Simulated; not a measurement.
An input meant for Si(SiH3)2H2 (Si₃H₈) (charge 0, singlet).

```yaml
crystal:
  periodic: [false, false, false]
  atoms:
    - {symbol: Si, position_ang: [-0.808752, 0.030649, -0.573108]}
    - {symbol: Si, position_ang: [-0.813513, -0.024699, 1.771030]}
    - {symbol: H, position_ang: [-0.131383, -1.269432, 2.244878]}
    - {symbol: H, position_ang: [-2.207595, -0.000718, 2.311359]}
    - {symbol: H, position_ang: [-0.067741, 1.158864, 2.301080]}
    - {symbol: Si, position_ang: [1.401988, 0.001687, -1.354107]}
    - {symbol: H, position_ang: [2.087136, -1.239293, -0.875193]}
    - {symbol: H, position_ang: [2.137434, 1.189151, -0.818546]}
    - {symbol: H, position_ang: [1.449858, 0.035498, -2.848170]}
    - {symbol: H, position_ang: [-1.496162, 1.273000, -1.050379]}
    - {symbol: H, position_ang: [-1.551270, -1.154717, -1.108843]}
basis:
  gaussian: {orbitals: def2-SVPD}
total_charge: -2
magnetization: {spin_polarized: true, initial_magnetization: 0}
hamiltonian: {xc: {name: HSE06}, pseudopotentials: {relativity: scalar}}
scf: {omitted_lower_state_checks: [starts]}
output: {forces: true}
```

```sh
$ dft run in.yaml --threads 4 --pin off --events-out ev --progress --plain --max-ram 3916MiB
```

It prints (some lines left out):

```
Functional definition: HSE06
  name "HSE06"
  cite "Heyd, Scuseria & Ernzerhof, J. Chem. Phys. 118, 8207 (2003) doi:10.1063/1.1564060"
  cite "Krukau, Vydrov, Izmaylov & Scuseria, J. Chem. Phys. 125, 224106 (2006) doi:10.1063/1.2404663"
  cite "Heyd & Scuseria, J. Chem. Phys. 120, 7274 (2004) doi:10.1063/1.1668634"
  cite "Ernzerhof & Perdew, J. Chem. Phys. 109, 3313 (1998) doi:10.1063/1.476928"
  cite "Perdew, Burke & Ernzerhof, Phys. Rev. Lett. 77, 3865 (1996) doi:10.1103/PhysRevLett.77.3865"
  parent pbe
  parameter a = 0.25
  parameter omega = 0.11/bohr
  # The whole range is PBE's own exchange, as in plane waves. The composition of these papers is wPBEh.
  exchange = pbe_x - a*pbe_x_sr(omega) + a*exact_x_sr(omega)
  correlation = pbe_c
these checks for a lower state are left out or cut short: starts
1322 factors; integrals over basis functions are off by at most 1.0e-3 eV
203 factors; integrals over basis functions are off by at most 3.9e-7 eV
mean field evaluation 1: about -23780.1681 eV, gradient 1.9e1 eV
mean field evaluation 2: about -23771.8347 eV, gradient 3.5e1 eV
mean field evaluation 4: about -23783.1729 eV, gradient 2.6e0 eV
mean field evaluation 8: about -23783.2328 eV, gradient 1.4e-1 eV
mean field evaluation 16: about -23783.2335 eV, gradient 3.7e-3 eV
mean field evaluation 32: about -23783.5451 eV, gradient 4.6e-6 eV
a density is far from that of the atoms, so the factors are made again for it
1341 factors; integrals over basis functions are off by at most 1.0e-3 eV
203 factors; integrals over basis functions are off by at most 3.7e-7 eV
mean field -23783.54462355 eV, -874.0291438499 hartree, gradient 1.1e-5 eV, S^2 0.999392; 0 other end points of the search recorded, 0 dependent functions left out
the calculation of the forces begins
reference -23783.54467310 eV, -874.0291456707 hartree; 26, 26 occupied and 110, 110 virtual orbitals, 1341 factors
Total energy: -23783.54467310 eV, -874.0291456707 hartree
Relativity: scalar
Atom 0 at    -0.808752     0.030649    -0.573108 Å, force    -0.015671     0.000382    -0.011274 eV/Å
Atom 1 at    -0.813513    -0.024699     1.771030 Å, force    -0.288687    -0.014866     0.663584 eV/Å
Atom 2 at    -0.131383    -1.269432     2.244878 Å, force    -0.091425     0.118119     0.013782 eV/Å
Atom 3 at    -2.207595    -0.000718     2.311359 Å, force     0.100954    -0.005970     0.162322 eV/Å
Atom 4 at    -0.067741     1.158864     2.301080 Å, force    -0.094920    -0.109025     0.011430 eV/Å
Atom 5 at     1.401988     0.001687    -1.354107 Å, force     0.529214    -0.005324    -0.491562 eV/Å
Atom 6 at     2.087136    -1.239293    -0.875193 Å, force    -0.018378     0.118100    -0.090070 eV/Å
Atom 7 at     2.137434     1.189151    -0.818546 Å, force    -0.018484    -0.106746    -0.093017 eV/Å
Atom 8 at     1.449858     0.035498    -2.848170 Å, force     0.186690    -0.004985     0.039858 eV/Å
Atom 9 at    -1.496162     1.273000    -1.050379 Å, force    -0.142052     0.102911    -0.100231 eV/Å
Atom 10 at    -1.551270    -1.154717    -1.108843 Å, force    -0.147240    -0.092596    -0.104823 eV/Å
Dipole moment:    -1.101247     0.041826    -0.780118 e Å
Checks for a lower state left out: starts
```

In this input the charge is far from what the species holds (-2 typed, 0 meant). The calculation finished and met its thresholds. The result belongs to that input, not to the species as meant.

HSE06 is defined as in plane-wave codes, on full-range PBE exchange. A multiply charged anion in the gas phase is held together partly by the finite basis. The unrestricted singlet has broken spin symmetry (⟨S²⟩ up to 1.00).

Time and hardware: the run behind this (11 atoms in its input) needed 12 s (wall time) on 4 threads of Arm Neoverse V1. The host was shared, and the program was a development build.
